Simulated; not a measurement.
With the unnamed program at the PBE level (PAW), Nb in the bcc (W type) structure (Im-3m) relaxes to a = 3.309 Å.

Electronic character: metallic (no gap).

An equation-of-state fit gives a bulk modulus of 168 GPa. The relaxed-ion elastic constants in GPa are C11 = 245, C12 = 133, C44 = 16.3. The elastic constants imply a Debye temperature near 231 K.

Measured, for comparison: a (Å) 3.294 [static lattice; 0 K; as given in Daniel Mejia-Rodriguez, S. B. Trickey, Physical review. B. (2018), arXiv:1807.09216] against 3.309; B₀ (GPa) 173 [static lattice; 0 K; as given in Daniel Mejia-Rodriguez, S. B. Trickey, Physical review. B. (2018), arXiv:1807.09216] against 168; C11 (GPa) 253 [0 K or low temperature; 4 K; as given in Rui Wang, Xiaoxiao Ma, Linfeng Zhang et al., Physical Review Materials (2022), arXiv:2209.12322] against 245. The calculation is for a static lattice.

Symmetry was held in the PBE relaxation. The run is not spin-polarised. As this level gives no gap, shear constants depend on the k-mesh and smearing (Fermi–Dirac, 0.1 eV here). On the denser mesh and wider smearing of the elastic run this cell carries a stress of 0.4 GPa. Scalar-relativistic: spin–orbit coupling is off unless named, which matters more the heavier the elements.

Potentials: the later of the program's two PAW sets.
